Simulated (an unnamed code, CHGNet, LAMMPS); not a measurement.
## How well does each level of theory give the lattice parameter a of cubic perovskite BaSnO3?

Reference value: 4.116 Å (measured, temperature not stated, not corrected to a static lattice; as tabulated in Lee et al. (2017), arXiv:1707.09778).

```json
[
 {"level (code)": "ionic model pedone2006 (rigid ions, LAMMPS)", "value (Å)": "4.125"},
 {"level (code)": "CHGNet-r²SCAN (CHGNet)", "value (Å)": "…"},
 {"level (code)": "LDA (unnamed code)", "value (Å)": "…"},
 {"level (code)": "PBE (unnamed code)", "value (Å)": "4.176"},
 {"level (code)": "PBE-D3(BJ) (unnamed code)", "value (Å)": "4.149"},
 {"level (code)": "PBE-D4 (unnamed code)", "value (Å)": "4.150"},
 {"level (code)": "rVV10 (unnamed code)", "value (Å)": "…"},
 {"level (code)": "r²SCAN (unnamed code)", "value (Å)": "…"},
 {"level (code)": "r²SCAN-D4 (unnamed code)", "value (Å)": "4.123"},
 {"level (code)": "r²SCAN+rVV10 (unnamed code)", "value (Å)": "4.118"},
 {"level (code)": "HSE06 (unnamed code)", "value (Å)": "4.122"},
 {"level (code)": "PBE0 (unnamed code)", "value (Å)": "4.121"}
]
```

Q: What belongs in the gaps?

A: 
- CHGNet-r²SCAN (CHGNet), value (Å): 4.144
- LDA (unnamed code), value (Å): 4.083
- rVV10 (unnamed code), value (Å): 4.189
- r²SCAN (unnamed code), value (Å): 4.131

Differences against the reference: ionic model pedone2006 +0.22 %, CHGNet-r²SCAN +0.68 %, LDA -0.80 %, PBE +1.46 %, PBE-D3(BJ) +0.80 %, PBE-D4 +0.83 %, rVV10 +1.77 %, r²SCAN +0.36 %, r²SCAN-D4 +0.17 %, r²SCAN+rVV10 +0.05 %, HSE06 +0.15 %, PBE0 +0.12 %.

Leaving aside ionic model pedone2006, which can be fitted to such values or carry a doubt: The reference's temperature isn't stated, so close values are not ranked against it. Off by more than 1.25 % (a bound picked here): PBE (+1.46 %), rVV10 (+1.77 %).

The reference has no zero-point or thermal correction, while the calculations are for a static lattice, so the differences are not the levels' errors alone. A static lattice is as a rule a little smaller than the measured one.  Ionic model pedone2006, CHGNet-r²SCAN, LDA, PBE, PBE-D3(BJ), PBE-D4, rVV10, r²SCAN, r²SCAN-D4, r²SCAN+rVV10, HSE06, PBE0: the relaxation could not lower the start's symmetry, so the cell can be a saddle point above a distorted one. Cutoffs and k meshes differ between the levels. The unnamed code's density-functional and Hartree–Fock values are scalar-relativistic unless marked +SOC, with PAW data made under PBE.

Empirical potentials (ionic model pedone2006) are fitted to chosen data, which need not cover the solid at hand: agreement can be built in, and what lay outside the fit can be far off. Machine-learned potentials (CHGNet-r²SCAN) are trained on DFT data, which may include these solids.

Differences are worked out from the printed values.
